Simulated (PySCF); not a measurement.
# H2O: core binding energies at several levels of theory

Aim: compute the core binding energies of H2O (`O`) at several levels, and see how far they spread and what each costs.

The runs use PySCF 2.14.0, with density-fitted response routines of our own; the level of theory stands in each step. All values are computed, except where a source is named. Atoms count from 0, in the outputs and in this text.

**The experiment to reproduce.**

Zheng, Zhang, Jin, Southworth, Cheng, Phys. Chem. Chem. Phys. 2022, 24, 13587 reports, for the gas: O1s binding energy of O0 539.9 eV.

The runs below are set against these values where they give the same quantity.

### Step 1. The molecule as given

3 atoms, charge 0, multiplicity 1; geometry from: GFN2-xTB. The atoms were then displaced at random by about 0.01 Å, so the start is not that level's minimum.

Bonds of the start (Å): O0–H1 0.97, O0–H2 0.91.

### Step 2. Relaxing the molecule at PBE0-D3(BJ)/def2-SVP

The job: settings as JSON, then the geometry in Å.

```
{"job": {"xc": "PBE0", "basis": "def2-SVP", "d3": "d3bj", "grid": 1, "shake": 0.01, "kind": "geom"}, "charge": 0, "multiplicity": 1}
O      0.024700     0.352960     0.001630
H     -0.774260    -0.194050    -0.013280
H      0.755570    -0.193850    -0.007530
```

Started as:

```
OMP_NUM_THREADS=1 python probes_run.py task.json out
```

The driver reads the jobs from task.json and runs them one after another.

Standard output:

```text
step   0  E = -76.27330741  max force = 0.054690
step   1  E = -76.27654345  max force = 0.006070
step   2  E = -76.27659015  max force = 0.000570
step   3  E = -76.27659058  max force = 0.000052
optimisation converged
```

Run time: 0.96 s. Hardware: 1 thread of Arm Neoverse V1, shared host.

The steps of the relaxation:

```csv
step,energy from step 0 (eV),largest force component (eV/Å)
0,0.0000,2.8123
1,-0.0881,0.3121
2,-0.0893,0.0293
3,-0.0893,0.0027
```

Close pairs (by a distance rule), those that changed most:

```csv
bond,before (Å),after (Å),change (Å)
O0–H2,0.913,0.963,+0.050
O0–H1,0.968,0.963,-0.006
```

The final coordinates are the input of the step that follows.

```csv
at the end point,value
point group (found at 0.08 Å tolerance),C2v
"rotational constants (GHz, main isotopes)","789.5, 440.6, 282.8"
dipole moment (D),2.03
```

### Step 3. Core-electron binding energies: SCAN, X2C

The job: settings as JSON, then the geometry in Å.

```
{"job": {"kind": "xps"}, "charge": 0, "multiplicity": 1}
O      0.005858     0.386880     0.002812
H     -0.754244    -0.203603    -0.013631
H      0.754396    -0.218217    -0.008360
```

With the program's defaults for keys left out, this is: delta-SCF UKS SCAN, pcX-2 on the ionised atom, pcseg-1 elsewhere, spin-free X2C.

Standard output:

```text
ground state, core basis on atom 0 (O), 55 functions
  cycle   1  E = -76.38059320  |g| = 7.62e-01
  cycle   2  E = -76.18592522  |g| = 1.30e+00
  cycle   3  E = -76.47917939  |g| = 5.08e-02
  cycle   4  E = -76.47947024  |g| = 1.11e-02
  cycle   5  E = -76.47948381  |g| = 2.42e-03
  cycle   6  E = -76.47948499  |g| = 4.54e-05
  E(ground) = -76.47791501 Eh
hole in O 1s of atom 0
  cycle   1  E = -55.87750746  |g| = 2.20e+00
  cycle   2  E = -55.71336219  |g| = 2.00e+00
  cycle   3  E = -56.62483231  |g| = 2.84e-01
  cycle   4  E = -56.64117664  |g| = 1.92e-02
  cycle   5  E = -56.64126395  |g| = 7.27e-03
  cycle   6  E = -56.64128178  |g| = 1.51e-03
  cycle   7  E = -56.64128344  |g| = 3.34e-04
  E(ion) = -56.64131314 Eh   <S^2> = 0.7612   hole on atom = 1.000   binding energy = 539.781 eV
```

Wall time 0.57 s (1 thread of Arm Neoverse V1, shared host).

The holes in one table. −ε is the ground-state orbital energy:

```csv
hole,stands for,environment,ΔSCF (eV),−ε (eV),⟨S²⟩,measured (eV)
O1s on O0,O0,oxygen bonded to 2 H,539.78,516.6,0.761,539.90
```

Measured: gas; Zheng, Zhang, Jin, Southworth, Cheng, Phys. Chem. Chem. Phys. 2022, 24, 13587.

### Step 4. Core holes by ΔSCF: r2SCAN, X2C

The job: settings as JSON, then the geometry in Å.

```
{"job": {"kind": "xps", "xc": "r2SCAN"}, "charge": 0, "multiplicity": 1}
O      0.005858     0.386880     0.002812
H     -0.754244    -0.203603    -0.013631
H      0.754396    -0.218217    -0.008360
```

Method: delta-SCF UKS r2SCAN, pcX-2 on the ionised atom, pcseg-1 elsewhere, spin-free X2C.

Standard output:

```text
ground state, core basis on atom 0 (O), 55 functions
  cycle   1  E = -76.37293654  |g| = 7.42e-01
  cycle   2  E = -76.18834088  |g| = 1.25e+00
  cycle   3  E = -76.46802452  |g| = 3.63e-02
  cycle   4  E = -76.46828416  |g| = 7.62e-03
  cycle   5  E = -76.46829117  |g| = 1.68e-03
  cycle   6  E = -76.46829153  |g| = 4.81e-05
  E(ground) = -76.46840145 Eh
hole in O 1s of atom 0
  cycle   1  E = -55.87625898  |g| = 2.20e+00
  cycle   2  E = -55.68769725  |g| = 2.02e+00
  cycle   3  E = -56.61880193  |g| = 2.58e-01
  cycle   4  E = -56.63356397  |g| = 1.50e-02
  cycle   5  E = -56.63363362  |g| = 7.34e-03
  cycle   6  E = -56.63365053  |g| = 7.52e-04
  cycle   7  E = -56.63365124  |g| = 3.17e-04
  E(ion) = -56.63364975 Eh   <S^2> = 0.7591   hole on atom = 1.000   binding energy = 539.731 eV
```

It took 0.56 s on 1 thread of Arm Neoverse V1, shared host.

Binding energies by hole, beside the orbital energy of the ground state; the difference holds orbital relaxation and, for a density functional, its self-interaction error:

```csv
hole,stands for,environment,ΔSCF (eV),−ε (eV),⟨S²⟩,measured (eV)
O1s on O0,O0,oxygen bonded to 2 H,539.73,516.0,0.759,539.90
```

Measured: gas; Zheng, Zhang, Jin, Southworth, Cheng, Phys. Chem. Chem. Phys. 2022, 24, 13587.

### Step 5. X-ray photoelectron lines: B3LYP, X2C

The job: settings as JSON, then the geometry in Å.

```
{"job": {"kind": "xps", "xc": "B3LYP"}, "charge": 0, "multiplicity": 1}
O      0.005858     0.386880     0.002812
H     -0.754244    -0.203603    -0.013631
H      0.754396    -0.218217    -0.008360
```

Level: delta-SCF UKS B3LYP, pcX-2 on the ionised atom, pcseg-1 elsewhere, spin-free X2C.

Standard output:

```text
ground state, core basis on atom 0 (O), 55 functions
  cycle   1  E = -76.41977053  |g| = 7.30e-01
  cycle   2  E = -76.27351825  |g| = 1.17e+00
  cycle   3  E = -76.51139205  |g| = 3.49e-02
  cycle   4  E = -76.51160492  |g| = 6.51e-03
  cycle   5  E = -76.51161005  |g| = 8.29e-04
  cycle   6  E = -76.51161057  |g| = 2.32e-05
  E(ground) = -76.51162950 Eh
hole in O 1s of atom 0
  cycle   1  E = -55.92040596  |g| = 2.21e+00
  cycle   2  E = -55.78501798  |g| = 1.99e+00
  cycle   3  E = -56.66277683  |g| = 2.52e-01
  cycle   4  E = -56.67771466  |g| = 1.81e-02
  cycle   5  E = -56.67782298  |g| = 3.95e-03
  cycle   6  E = -56.67783014  |g| = 7.36e-04
  cycle   7  E = -56.67783072  |g| = 2.77e-04
  E(ion) = -56.67787370 Eh   <S^2> = 0.7565   hole on atom = 1.000   binding energy = 539.704 eV
```

Wall time 0.47 s (1 thread of Arm Neoverse V1, shared host).

The holes in one table. −ε is the ground-state orbital energy:

```csv
hole,stands for,environment,ΔSCF (eV),−ε (eV),⟨S²⟩,measured (eV)
O1s on O0,O0,oxygen bonded to 2 H,539.70,520.9,0.757,539.90
```

Measured: gas; Zheng, Zhang, Jin, Southworth, Cheng, Phys. Chem. Chem. Phys. 2022, 24, 13587.

### Step 6. Core-electron binding energies: PBE0, X2C

The job: settings as JSON, then the geometry in Å.

```
{"job": {"kind": "xps", "xc": "PBE0"}, "charge": 0, "multiplicity": 1}
O      0.005858     0.386880     0.002812
H     -0.754244    -0.203603    -0.013631
H      0.754396    -0.218217    -0.008360
```

Level: delta-SCF UKS PBE0, pcX-2 on the ionised atom, pcseg-1 elsewhere, spin-free X2C.

Standard output:

```text
ground state, core basis on atom 0 (O), 55 functions
  cycle   1  E = -76.34657463  |g| = 6.72e-01
  cycle   2  E = -76.25883130  |g| = 9.83e-01
  cycle   3  E = -76.42563932  |g| = 2.93e-02
  cycle   4  E = -76.42577640  |g| = 5.03e-03
  cycle   5  E = -76.42577959  |g| = 5.27e-04
  cycle   6  E = -76.42577936  |g| = 2.25e-05
  E(ground) = -76.42579543 Eh
hole in O 1s of atom 0
  cycle   1  E = -55.85408229  |g| = 2.21e+00
  cycle   2  E = -55.82122222  |g| = 1.88e+00
  cycle   3  E = -56.60150436  |g| = 2.30e-01
  cycle   4  E = -56.61393120  |g| = 1.58e-02
  cycle   5  E = -56.61401813  |g| = 3.54e-03
  cycle   6  E = -56.61402541  |g| = 8.57e-04
  cycle   7  E = -56.61402626  |g| = 2.57e-04
  E(ion) = -56.61406272 Eh   <S^2> = 0.7576   hole on atom = 1.000   binding energy = 539.105 eV
```

It took 0.43 s on 1 thread of Arm Neoverse V1, shared host.

The holes in one table. −ε is the ground-state orbital energy:

```csv
hole,stands for,environment,ΔSCF (eV),−ε (eV),⟨S²⟩,measured (eV)
O1s on O0,O0,oxygen bonded to 2 H,539.10,523.0,0.758,539.90
```

Measured: gas; Zheng, Zhang, Jin, Southworth, Cheng, Phys. Chem. Chem. Phys. 2022, 24, 13587.

### Step 7. X-ray photoelectron lines: PBE, X2C

The job: settings as JSON, then the geometry in Å.

```
{"job": {"kind": "xps", "xc": "PBE"}, "charge": 0, "multiplicity": 1}
O      0.005858     0.386880     0.002812
H     -0.754244    -0.203603    -0.013631
H      0.754396    -0.218217    -0.008360
```

Method: delta-SCF UKS PBE, pcX-2 on the ionised atom, pcseg-1 elsewhere, spin-free X2C.

Standard output:

```text
ground state, core basis on atom 0 (O), 55 functions
  cycle   1  E = -76.31457719  |g| = 8.02e-01
  cycle   2  E = -75.96647888  |g| = 1.57e+00
  cycle   3  E = -76.42540075  |g| = 5.22e-02
  cycle   4  E = -76.42593391  |g| = 1.07e-02
  cycle   5  E = -76.42594985  |g| = 1.44e-03
  cycle   6  E = -76.42595035  |g| = 8.25e-05
  E(ground) = -76.42596976 Eh
hole in O 1s of atom 0
  cycle   1  E = -55.86419388  |g| = 2.22e+00
  cycle   2  E = -55.47710958  |g| = 2.22e+00
  cycle   3  E = -56.59935557  |g| = 3.21e-01
  cycle   4  E = -56.62389054  |g| = 3.28e-02
  cycle   5  E = -56.62423628  |g| = 7.85e-03
  cycle   6  E = -56.62425369  |g| = 6.33e-04
  cycle   7  E = -56.62425410  |g| = 2.35e-04
  E(ion) = -56.62430282 Eh   <S^2> = 0.7561   hole on atom = 1.000   binding energy = 538.831 eV
```

It took 0.37 s on 1 thread of Arm Neoverse V1, shared host.

Binding energies by hole, beside the orbital energy of the ground state; the difference holds orbital relaxation and, for a density functional, its self-interaction error:

```csv
hole,stands for,environment,ΔSCF (eV),−ε (eV),⟨S²⟩,measured (eV)
O1s on O0,O0,oxygen bonded to 2 H,538.83,510.5,0.756,539.90
```

Measured: gas; Zheng, Zhang, Jin, Southworth, Cheng, Phys. Chem. Chem. Phys. 2022, 24, 13587.

### Step 8. X-ray photoelectron lines: TPSS, X2C

The job: settings as JSON, then the geometry in Å.

```
{"job": {"kind": "xps", "xc": "TPSS"}, "charge": 0, "multiplicity": 1}
O      0.005858     0.386880     0.002812
H     -0.754244    -0.203603    -0.013631
H      0.754396    -0.218217    -0.008360
```

With the program's defaults for keys left out, this is: delta-SCF UKS TPSS, pcX-2 on the ionised atom, pcseg-1 elsewhere, spin-free X2C.

Standard output:

```text
ground state, core basis on atom 0 (O), 55 functions
  cycle   1  E = -76.40532919  |g| = 7.90e-01
  cycle   2  E = -76.12337092  |g| = 1.45e+00
  cycle   3  E = -76.51156564  |g| = 4.90e-02
  cycle   4  E = -76.51201822  |g| = 9.90e-03
  cycle   5  E = -76.51203104  |g| = 1.21e-03
  cycle   6  E = -76.51203137  |g| = 1.28e-04
  E(ground) = -76.51204823 Eh
hole in O 1s of atom 0
  cycle   1  E = -55.91643472  |g| = 2.22e+00
  cycle   2  E = -55.60191922  |g| = 2.17e+00
  cycle   3  E = -56.65559825  |g| = 3.03e-01
  cycle   4  E = -56.67738639  |g| = 3.04e-02
  cycle   5  E = -56.67767663  |g| = 6.85e-03
  cycle   6  E = -56.67769059  |g| = 6.96e-04
  cycle   7  E = -56.67769081  |g| = 2.71e-04
  E(ion) = -56.67772369 Eh   <S^2> = 0.7565   hole on atom = 1.000   binding energy = 539.719 eV
```

It took 0.65 s on 1 thread of Arm Neoverse V1, shared host.

The holes in one table. −ε is the ground-state orbital energy:

```csv
hole,stands for,environment,ΔSCF (eV),−ε (eV),⟨S²⟩,measured (eV)
O1s on O0,O0,oxygen bonded to 2 H,539.72,514.1,0.756,539.90
```

Measured: gas; Zheng, Zhang, Jin, Southworth, Cheng, Phys. Chem. Chem. Phys. 2022, 24, 13587.

### Step 9. Core-electron binding energies: HF, X2C

The job: settings as JSON, then the geometry in Å.

```
{"job": {"kind": "xps", "xc": "HF"}, "charge": 0, "multiplicity": 1}
O      0.005858     0.386880     0.002812
H     -0.754244    -0.203603    -0.013631
H      0.754396    -0.218217    -0.008360
```

With the program's defaults for keys left out, this is: delta-SCF UKS HF, pcX-2 on the ionised atom, pcseg-1 elsewhere, spin-free X2C.

Standard output:

```text
ground state, core basis on atom 0 (O), 55 functions
  cycle   1  E = -76.06858381  |g| = 4.46e-01
  cycle   2  E = -76.09530594  |g| = 2.60e-01
  cycle   3  E = -76.10542050  |g| = 2.70e-02
  cycle   4  E = -76.10559492  |g| = 6.63e-03
  cycle   5  E = -76.10561177  |g| = 1.18e-03
  cycle   6  E = -76.10561256  |g| = 2.61e-04
  E(ground) = -76.10561256 Eh
hole in O 1s of atom 0
  cycle   1  E = -55.52701581  |g| = 2.18e+00
  cycle   2  E = -56.04414560  |g| = 1.09e+00
  cycle   3  E = -56.28434593  |g| = 9.43e-02
  cycle   4  E = -56.28671003  |g| = 1.93e-02
  cycle   5  E = -56.28707908  |g| = 9.02e-03
  cycle   6  E = -56.28719253  |g| = 2.17e-03
  cycle   7  E = -56.28719920  |g| = 5.45e-04
  cycle   8  E = -56.28719955  |g| = 1.20e-04
  E(ion) = -56.28719955 Eh   <S^2> = 0.7684   hole on atom = 1.000   binding energy = 539.286 eV
```

Run time: 0.14 s. Hardware: 1 thread of Arm Neoverse V1, shared host.

The holes in one table. −ε is the ground-state orbital energy:

```csv
hole,stands for,environment,ΔSCF (eV),−ε (eV),⟨S²⟩,measured (eV)
O1s on O0,O0,oxygen bonded to 2 H,539.29,560.0,0.768,539.90
```

Measured: gas; Zheng, Zhang, Jin, Southworth, Cheng, Phys. Chem. Chem. Phys. 2022, 24, 13587.

[end of part 1 of 2]
